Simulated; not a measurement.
**Data sheet: Rh (DFT)**

Rh:
```cif
data_Rh
_chemical_formula_sum 'Rh1'
_space_group_name_H-M_alt 'P 1'
_space_group_IT_number 1
_cell_length_a 2.67299
_cell_length_b 2.67299
_cell_length_c 2.67299
_cell_angle_alpha 60.000
_cell_angle_beta 60.000
_cell_angle_gamma 60.000
loop_
_space_group_symop_operation_xyz
  'x, y, z'
loop_
_atom_site_label
_atom_site_type_symbol
_atom_site_fract_x
_atom_site_fract_y
_atom_site_fract_z
_atom_site_occupancy
Rh1 Rh 0.00000 0.00000 0.00000 1
```

Space group Fm-3m (No. 225), fcc (Cu type); conventional cell a = 3.7802 Å, b = 3.7802 Å, c = 3.7802 Å, α = 90.00°, β = 90.00°, γ = 90.00°.

Method: the unnamed program at the PBEsol level (PAW). The cell and atoms are relaxed at this level. Other levels are named where they apply.

Cell and energy:

Volume per atom: 13.50 Å³
Density: 12.65 g/cm³

Electronic structure:

Electronic character: metallic (no gap)
Density of states at the Fermi level: 1.2 states/eV per atom (mean over ±0.08 eV)
Gap with spin–orbit coupling: none (metallic)

Mechanics:

- Bulk modulus (Birch–Murnaghan fit) = 295 GPa
- Pressure derivative B′ = 5.1
- Elastic constants (relaxed ions, GPa) = C11 = 468, C12 = 209, C44 = 210
- Mechanical stability = stable (all eigenvalues of C positive)
- Hill bulk and shear moduli = 295 and 173 GPa
- Young's modulus = 434 GPa
- Poisson's ratio = 0.25
- Debye temperature from the elastic constants = 514 K

Measured values beside these (the calculation is for a static lattice, so differences also hold thermal and zero-point effects unless the basis says static lattice):

| quantity | measured | PBEsol | basis and source |
|---|---|---|---|
| a (Å) | 3.794 | 3.780 | static lattice; 0 K; static lattice: zero-point anharmonic expansion removed; as given in Daniel Mejia-Rodriguez, S. B. Trickey, Physical review. B. (2018), arXiv:1807.09216 |
| B₀ (GPa) | 271 | 295 | static lattice; 0 K; corrected for temperature and zero-point phonon effects; as given in H. Levämäki, M. P. J. Punkkinen, K. Kokko et al., Physical Review B (2014), arXiv:1402.3671 |
| C11 (GPa) | 413 | 468 | temperature not stated; as given in Michael J. Mehl, Dimitrios A. Papaconstantopoulos, Physical review. B, Condensed matter (1996), arXiv:mtrl-th/9602003 |
| C12 (GPa) | 194 | 209 | temperature not stated; as given in Michael J. Mehl, Dimitrios A. Papaconstantopoulos, Physical review. B, Condensed matter (1996), arXiv:mtrl-th/9602003 |
| C44 (GPa) | 184 | 210 | temperature not stated; as given in Michael J. Mehl, Dimitrios A. Papaconstantopoulos, Physical review. B, Condensed matter (1996), arXiv:mtrl-th/9602003 |

The cell was relaxed with PBEsol under the symmetry of its start. The run is not spin-polarised. As this level gives no gap, shear constants depend on the k-mesh and smearing (Fermi–Dirac, 0.1 eV here). On the denser mesh and wider smearing of the elastic run this cell carries a stress of 0.4 GPa. Spin–orbit coupling is left out wherever it is not named.

Potentials: the earlier of the program's two PAW sets. The files were generated under PBE; for other functionals the program regenerates the frozen cores, and for LDA and PBEsol the local potential too.
